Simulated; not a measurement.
With r²SCAN (plane waves, PAW), KI in the rock salt structure (Fm-3m) relaxes to a = 7.092 Å. K has 6 nearest neighbours from 3.55 Å (octahedral); I has 6 nearest neighbours from 3.55 Å (octahedral). Against the elements it lies at -1.71 eV/atom, with no fitted shifts.

It is gapped at this level: 4.58 eV (direct). The valence maximum lies at Γ and the conduction minimum at Γ. The screened hybrid HSE06 puts the gap at 4.94 eV. Gap from r²SCAN with spin–orbit coupling: 4.27 eV. Electrons at the band edge weigh 0.34 mₑ (isotropic).

The bulk modulus is 12.4 GPa. The relaxed-ion elastic constants in GPa are C11 = 30.4, C12 = 3.4, C44 = 3.9. The elastic constants imply a Debye temperature near 137 K. Perturbation theory gives ε∞ = 2.73. Letting the ions move raises it to ε0 = 5.00. Born charges are K +1.12, I -1.12 e. Without the LO–TO term the highest mode at Γ lies at 101 cm^-1. Bader charges are K +0.84, I -0.84 e.

Measured, for comparison: gap (eV) 6.10 [temperature not stated; as given in arXiv:cond-mat/9809176] against 4.58 (4.27 with spin–orbit coupling); HSE06 4.94; B₀ (GPa) 12.7 [0 K or low temperature; 4 K; as given in Klaus Doll, Hermann Stoll, Physical review. B, Condensed matter (1998), arXiv:cond-mat/9801031] against 12.4; ε∞ 2.65 [room temperature; 297 K; as given in H. H. Li, Journal of Physical and Chemical Reference Data (1976), doi:10.1063/1.555536] against 2.73. The calculation is for a static lattice.

Symmetry was held in the r²SCAN relaxation; of distortions, only those at the zone centre were tested. The references are the lowest solids computed at this level, not always the standard phases. Scalar-relativistic: spin–orbit coupling is off unless named, which matters more the heavier the elements.

Potentials: the later of the program's two PAW sets.
